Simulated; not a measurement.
# Si2H4O: a spread of methods and bases

Aim: run Si2H4O under a spread of inputs, and see what each costs and gives.

The runs use an electronic-structure code, Gaussian basis; the settings change from run to run.

### 1 The relaxed structure

An earlier PBE0-D4 in a triple-zeta def2 set relaxation fixed the geometry.

7 atoms, charge 0, spin multiplicity 1.

Atoms are counted from 1 here; the program's logs count them from 0.

Bond lengths: O1–Si2 1.645 Å, O1–Si3 1.652 Å, Si2–H5 1.549 Å, Si3–H4 1.486 Å, Si3–H6 1.483 Å, Si3–H7 1.483 Å. Angles: Si2–O1–Si3 142.2°, O1–Si2–H5 97.6°, O1–Si3–H4 109.8°, O1–Si3–H6 108.5°, O1–Si3–H7 108.5°, H4–Si3–H6 110.1°, H4–Si3–H7 110.1°, H6–Si3–H7 109.7°.

### 2 rPW86-PBE/6-31++G**

This run has charge -1, multiplicity 2, D3(BJ) with three-body dispersion.

in.yaml

```yaml
crystal:
  periodic: [false, false, false]
  atoms:
    - {symbol: O, position_ang: [-0.878991, -0.031078, 0.472831]}
    - {symbol: Si, position_ang: [-2.183016, 0.102050, -0.521867]}
    - {symbol: Si, position_ang: [0.772163, -0.075863, 0.462228]}
    - {symbol: H, position_ang: [1.269954, 0.036045, -0.933225]}
    - {symbol: H, position_ang: [-1.410879, 0.206120, -1.861207]}
    - {symbol: H, position_ang: [1.279510, 1.054919, 1.276713]}
    - {symbol: H, position_ang: [1.212460, -1.360194, 1.058927]}
basis:
  gaussian: {orbitals: "6-31++G**"}
total_charge: -1
magnetization: {spin_polarized: true, initial_magnetization: 1}
hamiltonian: {xc: {name: rPW86-PBE}, dispersion: d3bjatm}
output: {forces: true}
```

Launch:

```sh
dft run in.yaml --threads 2 --pin off --events-out ev --progress --plain --max-ram 4352MiB
```

Log:

```text
Functional definition: rPW86-PBE
  name "rPW86-PBE"
  cite "Murray, Lee & Langreth, J. Chem. Theory Comput. 5, 2754 (2009) doi:10.1021/ct900365q"
  cite "Perdew, Burke & Ernzerhof, Phys. Rev. Lett. 77, 3865 (1996) doi:10.1103/PhysRevLett.77.3865"
  parent pbe
  exchange = rpw86_x
  correlation = pbe_c
868 factors; their error is unknown
mean field evaluation 1: about -17885.6581 eV, gradient 1.8e1 eV
mean field evaluation 2: about -17879.1363 eV, gradient 3.6e1 eV
mean field evaluation 4: about -17887.5470 eV, gradient 2.4e0 eV
mean field evaluation 8: about -17887.5775 eV, gradient 1.3e-1 eV
mean field evaluation 16: about -17887.5776 eV, gradient 4.9e-5 eV
mean field evaluation 32: about -17887.4586 eV, gradient 1.5e0 eV
mean field -17887.57763036 eV, -657.3563532803 hartree, gradient 2.3e-5 eV, S^2 0.753962; 5 other end points of the search recorded, 0 dependent functions left out
the calculation of the forces begins
reference -17887.57774857 eV, -657.3563576243 hartree; 21, 20 occupied and 68, 69 virtual orbitals, 868 factors
Total energy: -17887.71611153 eV, -657.3614423691 hartree
Atom 0 at    -0.878991    -0.031078     0.472831 Å, force     2.759431    -0.282005     2.089695 eV/Å
Atom 1 at    -2.183016     0.102050    -0.521867 Å, force    -3.025959     0.243726    -1.614942 eV/Å
Atom 2 at     0.772163    -0.075863     0.462228 Å, force    -1.047302     0.040816    -0.123475 eV/Å
Atom 3 at     1.269954     0.036045    -0.933225 Å, force     0.338457     0.010584    -0.220154 eV/Å
Atom 4 at    -1.410879     0.206120    -1.861207 Å, force     0.249151     0.039701    -0.496130 eV/Å
Atom 5 at     1.279510     1.054919     1.276713 Å, force     0.370302     0.212449     0.203699 eV/Å
Atom 6 at     1.212460    -1.360194     1.058927 Å, force     0.355921    -0.265272     0.161307 eV/Å
Dipole moment:     1.442835    -0.091215     0.510757 e Å
```

Wall time 11 s (2 threads of Arm Neoverse V1, shared host); peak memory 0.28 GiB.

Largest force 3.473 eV/Å, ⟨S²⟩ 0.754.

### 3 revPBE/6-31G*

Options: D4 dispersion.

Changes to in.yaml since step 2:

```diff
@@ -11,6 +11,4 @@
 basis:
-  gaussian: {orbitals: "6-31++G**"}
-total_charge: -1
-magnetization: {spin_polarized: true, initial_magnetization: 1}
-hamiltonian: {xc: {name: rPW86-PBE}, dispersion: d3bjatm}
+  gaussian: {orbitals: "6-31G*"}
+hamiltonian: {xc: {name: revPBE}, dispersion: d4}
 output: {forces: true}
```

Launched as before.

Log:

```text
Functional definition: revPBE
  name "revPBE"
  cite "Zhang & Yang, Phys. Rev. Lett. 80, 890 (1998) doi:10.1103/PhysRevLett.80.890"
  cite "Perdew, Burke & Ernzerhof, Phys. Rev. Lett. 77, 3865 (1996) doi:10.1103/PhysRevLett.77.3865"
  parameter kappa = 1.245
  parameter beta = 0.06672455060314922
  exchange = pbe_x(kappa = kappa, mu = beta*pi^2/3)
  correlation = pbe_c(beta = beta)
723 factors; their error is unknown
mean field evaluation 1: about -17856.8965 eV, gradient 5.6e1 eV
mean field evaluation 2: about -17804.6107 eV, gradient 1.5e2 eV
mean field evaluation 4: about -17862.3889 eV, gradient 5.3e0 eV
mean field evaluation 8: about -17862.5039 eV, gradient 5.4e-2 eV
mean field evaluation 16: about -17862.4325 eV, gradient 5.5e-5 eV
mean field -17862.43246620 eV, -656.4322855414 hartree, gradient 5.5e-5 eV, S^2 0.000000; 0 other end points of the search recorded, 0 dependent functions left out
the calculation of the forces begins
reference -17862.43251011 eV, -656.4322871549 hartree; 20, 20 occupied and 41, 41 virtual orbitals, 723 factors
Total energy: -17862.84976780 eV, -656.4476210923 hartree
Atom 0 at    -0.878991    -0.031078     0.472831 Å, force    -0.216019    -0.064346     0.742656 eV/Å
Atom 1 at    -2.183016     0.102050    -0.521867 Å, force    -1.052246     0.073130    -0.453011 eV/Å
Atom 2 at     0.772163    -0.075863     0.462228 Å, force     0.747728    -0.020293    -0.024826 eV/Å
Atom 3 at     1.269954     0.036045    -0.933225 Å, force     0.153246     0.019448    -0.256084 eV/Å
Atom 4 at    -1.410879     0.206120    -1.861207 Å, force     0.122382     0.022550    -0.273623 eV/Å
Atom 5 at     1.279510     1.054919     1.276713 Å, force     0.128560     0.202111     0.151959 eV/Å
Atom 6 at     1.212460    -1.360194     1.058927 Å, force     0.116350    -0.232599     0.112929 eV/Å
Dipole moment:     0.248436    -0.002769    -0.043384 e Å
```

Wall time 0.95 s (2 threads of Arm Neoverse V1, shared host).

Largest force 1.148 eV/Å, dipole 1.21 D.

### 4 HSE06/def2-mTZVPP

Set apart from the defaults: charge -1, multiplicity 2, restricted open-shell orbitals, D4 dispersion.

Changes to in.yaml since step 3:

```diff
@@ -11,4 +11,6 @@
 basis:
-  gaussian: {orbitals: "6-31G*"}
-hamiltonian: {xc: {name: revPBE}, dispersion: d4}
+  gaussian: {orbitals: def2-mTZVPP}
+total_charge: -1
+magnetization: {spin_polarized: false, initial_magnetization: 1}
+hamiltonian: {xc: {name: HSE06}, dispersion: d4}
 output: {forces: true}
```

Same command.

Log:

```text
Functional definition: HSE06
  name "HSE06"
  cite "Heyd, Scuseria & Ernzerhof, J. Chem. Phys. 118, 8207 (2003) doi:10.1063/1.1564060"
  cite "Krukau, Vydrov, Izmaylov & Scuseria, J. Chem. Phys. 125, 224106 (2006) doi:10.1063/1.2404663"
  cite "Heyd & Scuseria, J. Chem. Phys. 120, 7274 (2004) doi:10.1063/1.1668634"
  cite "Ernzerhof & Perdew, J. Chem. Phys. 109, 3313 (1998) doi:10.1063/1.476928"
  cite "Perdew, Burke & Ernzerhof, Phys. Rev. Lett. 77, 3865 (1996) doi:10.1103/PhysRevLett.77.3865"
  parent pbe
  parameter a = 0.25
  parameter omega = 0.11/bohr
  # The whole range is PBE's own exchange, as in plane waves. The composition of these papers is wPBEh.
  exchange = pbe_x - a*pbe_x_sr(omega) + a*exact_x_sr(omega)
  correlation = pbe_c
910 factors; integrals over basis functions are off by at most 1.4e-3 eV
101 factors; integrals over basis functions are off by at most 7.3e-7 eV
mean field evaluation 1: about -17858.8270 eV, gradient 1.7e1 eV
mean field evaluation 2: about -17858.8245 eV, gradient 1.7e1 eV
mean field evaluation 4: about -17859.3029 eV, gradient 8.7e0 eV
mean field evaluation 8: about -17859.6264 eV, gradient 1.8e-1 eV
mean field evaluation 16: about -17859.6265 eV, gradient 3.3e-5 eV
mean field -17859.62651621 eV, -656.3291687812 hartree, gradient 3.3e-5 eV, S^2 0.750000; 1 other end points of the search recorded, 0 dependent functions left out
the calculation of the forces begins
reference -17859.62655694 eV, -656.3291702780 hartree; 21, 20 occupied and 77, 78 virtual orbitals, 910 factors
Total energy: -17859.77207329 eV, -656.3345179051 hartree
Atom 0 at    -0.878991    -0.031078     0.472831 Å, force     3.409159    -0.275760     1.845698 eV/Å
Atom 1 at    -2.183016     0.102050    -0.521867 Å, force    -2.227433     0.210250    -1.512036 eV/Å
Atom 2 at     0.772163    -0.075863     0.462228 Å, force    -2.247456     0.089268    -0.278897 eV/Å
Atom 3 at     1.269954     0.036045    -0.933225 Å, force     0.304182    -0.005788    -0.028465 eV/Å
Atom 4 at    -1.410879     0.206120    -1.861207 Å, force     0.115027     0.018061    -0.225293 eV/Å
Atom 5 at     1.279510     1.054919     1.276713 Å, force     0.326075     0.062745     0.106449 eV/Å
Atom 6 at     1.212460    -1.360194     1.058927 Å, force     0.320446    -0.098777     0.092545 eV/Å
Dipole moment:     1.428671    -0.082367     0.433608 e Å
```

Run time: 4 s. Hardware: 2 threads of Arm Neoverse V1, shared host.

Largest force 3.887 eV/Å.

### 5 HSE06/STO-3G

Options: finite nuclei.

Changes to in.yaml since step 4:

```diff
@@ -11,6 +11,4 @@
 basis:
-  gaussian: {orbitals: def2-mTZVPP}
-total_charge: -1
-magnetization: {spin_polarized: false, initial_magnetization: 1}
-hamiltonian: {xc: {name: HSE06}, dispersion: d4}
+  gaussian: {orbitals: STO-3G, nuclear_model: gaussian}
+hamiltonian: {xc: {name: HSE06}}
 output: {forces: true}
```

Launched as before.

Log:

```text
Functional definition: HSE06
  name "HSE06"
  cite "Heyd, Scuseria & Ernzerhof, J. Chem. Phys. 118, 8207 (2003) doi:10.1063/1.1564060"
  cite "Krukau, Vydrov, Izmaylov & Scuseria, J. Chem. Phys. 125, 224106 (2006) doi:10.1063/1.2404663"
  cite "Heyd & Scuseria, J. Chem. Phys. 120, 7274 (2004) doi:10.1063/1.1668634"
  cite "Ernzerhof & Perdew, J. Chem. Phys. 109, 3313 (1998) doi:10.1063/1.476928"
  cite "Perdew, Burke & Ernzerhof, Phys. Rev. Lett. 77, 3865 (1996) doi:10.1103/PhysRevLett.77.3865"
  parent pbe
  parameter a = 0.25
  parameter omega = 0.11/bohr
  # The whole range is PBE's own exchange, as in plane waves. The composition of these papers is wPBEh.
  exchange = pbe_x - a*pbe_x_sr(omega) + a*exact_x_sr(omega)
  correlation = pbe_c
315 factors; integrals over basis functions are off by at most 3.1e-5 eV
56 factors; integrals over basis functions are off by at most 2.0e-7 eV
mean field evaluation 1: about -17644.2676 eV, gradient 2.4e1 eV
mean field evaluation 2: about -17639.2356 eV, gradient 5.2e1 eV
mean field evaluation 4: about -17646.2942 eV, gradient 1.2e0 eV
mean field evaluation 8: about -17646.2879 eV, gradient 4.2e-3 eV
mean field -17646.28794793 eV, -648.4891210029 hartree, gradient 5.5e-5 eV, S^2 0.000000; 0 other end points of the search recorded, 0 dependent functions left out
the calculation of the forces begins
reference -17646.28796675 eV, -648.4891216943 hartree; 20, 20 occupied and 7, 7 virtual orbitals, 315 factors
Total energy: -17646.28796675 eV, -648.4891216943 hartree
Atom 0 at    -0.878991    -0.031078     0.472831 Å, force    -1.166447     0.010106     0.256825 eV/Å
Atom 1 at    -2.183016     0.102050    -0.521867 Å, force     0.370080     0.045888    -0.612242 eV/Å
Atom 2 at     0.772163    -0.075863     0.462228 Å, force     1.512188    -0.012752    -0.330076 eV/Å
Atom 3 at     1.269954     0.036045    -0.933225 Å, force    -0.100393    -0.069733     0.812672 eV/Å
Atom 4 at    -1.410879     0.206120    -1.861207 Å, force    -0.177656    -0.060628     0.700833 eV/Å
Atom 5 at     1.279510     1.054919     1.276713 Å, force    -0.238410    -0.670777    -0.478473 eV/Å
Atom 6 at     1.212460    -1.360194     1.058927 Å, force    -0.199361     0.757895    -0.349539 eV/Å
Dipole moment:     0.191712    -0.009127     0.041566 e Å
```

Wall time 0.65 s (2 threads of Arm Neoverse V1, shared host).

Largest force 1.548 eV/Å, dipole 0.94 D.

### 6 B97/aug-pcseg-2

This run has multiplicity 3, restricted open-shell orbitals, a point charge of -1.00 e beside it, high accuracy.

Changes to in.yaml since step 5:

```diff
@@ -11,4 +11,6 @@
 basis:
-  gaussian: {orbitals: STO-3G, nuclear_model: gaussian}
-hamiltonian: {xc: {name: HSE06}}
+  gaussian: {orbitals: aug-pcseg-2, point_charges: [{charge: -1.00, position_ang: [5.820, -0.079, -0.777]}]}
+magnetization: {spin_polarized: false, initial_magnetization: 2}
+hamiltonian: {xc: {name: B97}}
+accuracy: high
 output: {forces: true}
```

Launched as before.

Log:

```text
Functional definition: B97
  name "B97"
  cite "Becke, J. Chem. Phys. 107, 8554 (1997) doi:10.1063/1.475007"
  parameter cx = 0.1943
  parameter cx0 = 0.8094
  parameter cx1 = 0.5073
  parameter cx2 = 0.7481
  parameter css0 = 0.1737
  parameter css1 = 2.3487
  parameter css2 = -2.4868
  parameter cos0 = 0.9454
  parameter cos1 = 0.7471
  parameter cos2 = -4.5961
  exchange = spin_sum(e_x_unif_s*poly(b97_u_x, cx0, cx1, cx2)) + cx*exact_x
  correlation = spin_sum(e_c_pw_same_spin*poly(b97_u_same, css0, css1, css2))
      + integral(e_c_pw_opposite_spin*poly(b97_u_opposite, cos0, cos1, cos2))
3736 factors; integrals over basis functions are off by at most 3.7e-9 eV
mean field evaluation 1: about -17858.8492 eV, gradient 5.8e1 eV
mean field evaluation 2: about -17858.9479 eV, gradient 5.8e1 eV
mean field evaluation 4: about -17863.2941 eV, gradient 2.5e1 eV
mean field evaluation 8: about -17864.9522 eV, gradient 1.9e0 eV
mean field evaluation 16: about -17864.9618 eV, gradient 3.3e-4 eV
mean field evaluation 32: about -17840.2716 eV, gradient 2.9e1 eV
mean field -17864.96177749 eV, -656.5252360166 hartree, gradient 3.7e-8 eV, S^2 2.000000; 2 other end points of the search recorded, 0 dependent functions left out
the calculation of the forces begins
reference -17864.96178408 eV, -656.5252362591 hartree; 21, 19 occupied and 217, 219 virtual orbitals, 3736 factors
Total energy: -17864.96178408 eV, -656.5252362591 hartree
Atom 0 at    -0.878991    -0.031078     0.472831 Å, force    -0.828730    -0.013340     0.378188 eV/Å
Atom 1 at    -2.183016     0.102050    -0.521867 Å, force     1.437842     0.013333    -0.587885 eV/Å
Atom 2 at     0.772163    -0.075863     0.462228 Å, force     0.723026    -0.019513     0.023116 eV/Å
Atom 3 at     1.269954     0.036045    -0.933225 Å, force    -0.122824    -0.003137     0.070440 eV/Å
Atom 4 at    -1.410879     0.206120    -1.861207 Å, force    -0.986159     0.019030     0.105565 eV/Å
Atom 5 at     1.279510     1.054919     1.276713 Å, force    -0.080871    -0.015868    -0.005206 eV/Å
Atom 6 at     1.212460    -1.360194     1.058927 Å, force    -0.080423     0.019744    -0.001567 eV/Å
Dipole moment:     0.290717    -0.003214    -0.043159 e Å
```

Run time: 1.9 min. Hardware: 2 threads of Arm Neoverse V1, shared host; peak memory 2.2 GiB.

Largest force 1.553 eV/Å, dipole 1.41 D.

### 7 PBE-QIDH/def2-TZVPP

This run has density fitting with cc-pVTZ-jkfit, the search for lower states set to full.

Changes to in.yaml since step 6:

```diff
@@ -11,6 +11,5 @@
 basis:
-  gaussian: {orbitals: aug-pcseg-2, point_charges: [{charge: -1.00, position_ang: [5.820, -0.079, -0.777]}]}
-magnetization: {spin_polarized: false, initial_magnetization: 2}
-hamiltonian: {xc: {name: B97}}
-accuracy: high
+  gaussian: {orbitals: def2-TZVPP, fitting: {mean_field: cc-pVTZ-jkfit}}
+hamiltonian: {xc: {name: PBE-QIDH}}
+scf: {lower_state_search: full}
 output: {forces: true}
```

Same command.

Log:

```text
Functional definition: PBE-QIDH
  name "PBE-QIDH"
  cite "Brémond, Sancho-García, Pérez-Jiménez & Adamo, J. Chem. Phys. 141, 031101 (2014) doi:10.1063/1.4890314"
  cite "Perdew, Burke & Ernzerhof, Phys. Rev. Lett. 77, 3865 (1996) doi:10.1103/PhysRevLett.77.3865"
  parameter a = 3^(-1/3)
  parameter c = 1/3
  exchange = (1 - a)*pbe_x + a*exact_x
  correlation = (1 - c)*pbe_c + c*(mp2_os + mp2_ss)
441 factors; integrals over basis functions are off by at most 1.0e0 eV
mean field evaluation 1: about -17847.5782 eV, gradient 4.2e1 eV
mean field evaluation 2: about -17847.5770 eV, gradient 4.2e1 eV
mean field evaluation 4: about -17850.5999 eV, gradient 2.7e0 eV
mean field evaluation 8: about -17850.6220 eV, gradient 1.9e-2 eV
mean field evaluation 16: about -17850.6220 eV, gradient 2.9e-6 eV
mean field -17850.62195351 eV, -655.9982572052 hartree, gradient 2.9e-6 eV, S^2 0.000000; 0 other end points of the search recorded, 0 dependent functions left out
11 core orbitals not correlated: weight in the atoms' cores, before any rotation towards them, 1.000 or more for the frozen orbitals, at most 0.000 for the correlated occupied ones
reference -17850.62196588 eV, -655.9982576601 hartree; 9, 9 occupied and 151, 151 virtual orbitals, 441 factors
second order -14.25650681 eV of doubles, -0.00000000 eV of singles
the calculation of the forces begins
Total energy: -17855.37413482 eV, -656.1728966474 hartree
Atom 0 at    -0.878991    -0.031078     0.472831 Å, force     0.043338     0.010012    -0.100817 eV/Å
Atom 1 at    -2.183016     0.102050    -0.521867 Å, force     0.273803    -0.002667    -0.068407 eV/Å
Atom 2 at     0.772163    -0.075863     0.462228 Å, force    -0.047190     0.000030    -0.000116 eV/Å
Atom 3 at     1.269954     0.036045    -0.933225 Å, force    -0.058528    -0.012924     0.166971 eV/Å
Atom 4 at    -1.410879     0.206120    -1.861207 Å, force    -0.107579    -0.013022     0.174434 eV/Å
Atom 5 at     1.279510     1.054919     1.276713 Å, force    -0.055702    -0.132854    -0.098964 eV/Å
Atom 6 at     1.212460    -1.360194     1.058927 Å, force    -0.048141     0.151423    -0.073101 eV/Å
Dipole moment:     0.175156    -0.000924    -0.041170 e Å
```

Run time: 8 s. Hardware: 2 threads of Arm Neoverse V1, shared host; peak memory 0.29 GiB.

Largest force 0.282 eV/Å, dipole 0.86 D.

### 8 r2SCAN50/aug-pcseg-2

Options: multiplicity 3, D3(BJ) dispersion, relativity set to scalar, the search for lower states set to full.

Changes to in.yaml since step 7:

```diff
@@ -11,4 +11,5 @@
 basis:
-  gaussian: {orbitals: def2-TZVPP, fitting: {mean_field: cc-pVTZ-jkfit}}
-hamiltonian: {xc: {name: PBE-QIDH}}
+  gaussian: {orbitals: aug-pcseg-2}
+magnetization: {spin_polarized: true, initial_magnetization: 2}
+hamiltonian: {xc: {name: r2SCAN50}, dispersion: d3bj, pseudopotentials: {relativity: scalar}}
 scf: {lower_state_search: full}
```

Launched as before.

Log:

```text
Warning: the engine holds no damping parameters fitted to this dispersion correction and functional, so the run takes those fitted to r2scan50 beside the three-body term, which d3bj leaves out (hamiltonian.dispersion, under Limitations)
Functional definition: r2SCAN50
  name "r2SCAN50"
  cite "Bursch, Neugebauer, Ehlert & Grimme, J. Chem. Phys. 156, 134105 (2022) doi:10.1063/5.0086040"
  cite "Furness, Kaplan, Ning, Perdew & Sun, J. Phys. Chem. Lett. 11, 8208 (2020) doi:10.1021/acs.jpclett.0c02405"
  cite "Furness, Kaplan, Ning, Perdew & Sun, J. Phys. Chem. Lett. 11, 9248 (2020) doi:10.1021/acs.jpclett.0c03077"
  parent r2scan
  parameter a = 0.5
  parameter k0 = 0.174
  parameter k1 = 0.065
  parameter a1 = 4.9479
  exchange = (1 - a)*r2scan_x(k0 = k0, k1 = k1, a1 = a1) + a*exact_x
  correlation = r2scan_c
1183 factors; their error is unknown
mean field evaluation 1: about -17891.3555 eV, gradient 3.4e1 eV
mean field evaluation 2: about -17887.5747 eV, gradient 4.6e1 eV
mean field evaluation 4: about -17895.4348 eV, gradient 7.0e-1 eV
mean field evaluation 8: about -17895.4443 eV, gradient 4.9e-2 eV
mean field evaluation 16: about -17895.6371 eV, gradient 4.4e-4 eV
mean field evaluation 32: about -17895.4430 eV, gradient 1.8e-1 eV
mean field evaluation 64: about -17895.6371 eV, gradient 1.0e-3 eV
mean field -17895.63706922 eV, -657.6525321954 hartree, gradient 2.4e-5 eV, S^2 2.007649; 2 other end points of the search recorded, 0 dependent functions left out
the calculation of the forces begins
reference -17895.63708544 eV, -657.6525327916 hartree; 21, 19 occupied and 217, 219 virtual orbitals, 1183 factors
Total energy: -17895.68796718 eV, -657.6544026610 hartree
Relativity: scalar
Atom 0 at    -0.878991    -0.031078     0.472831 Å, force     0.116918    -0.015740     0.140168 eV/Å
Atom 1 at    -2.183016     0.102050    -0.521867 Å, force     2.111486    -0.008253    -0.570470 eV/Å
Atom 2 at     0.772163    -0.075863     0.462228 Å, force    -0.848366     0.008851     0.159527 eV/Å
Atom 3 at     1.269954     0.036045    -0.933225 Å, force    -0.096680    -0.019754     0.253723 eV/Å
Atom 4 at    -1.410879     0.206120    -1.861207 Å, force    -1.171893     0.002943     0.333574 eV/Å
Atom 5 at     1.279510     1.054919     1.276713 Å, force    -0.061510    -0.208185    -0.178605 eV/Å
Atom 6 at     1.212460    -1.360194     1.058927 Å, force    -0.049955     0.240137    -0.137918 eV/Å
Dipole moment:     0.006974     0.002597    -0.027765 e Å
```

Wall time 45 s (2 threads of Arm Neoverse V1, shared host); peak memory 0.87 GiB.

Largest force 2.187 eV/Å, dipole 0.14 D, ⟨S²⟩ 2.008.

(Continued in part 2 of 2.)
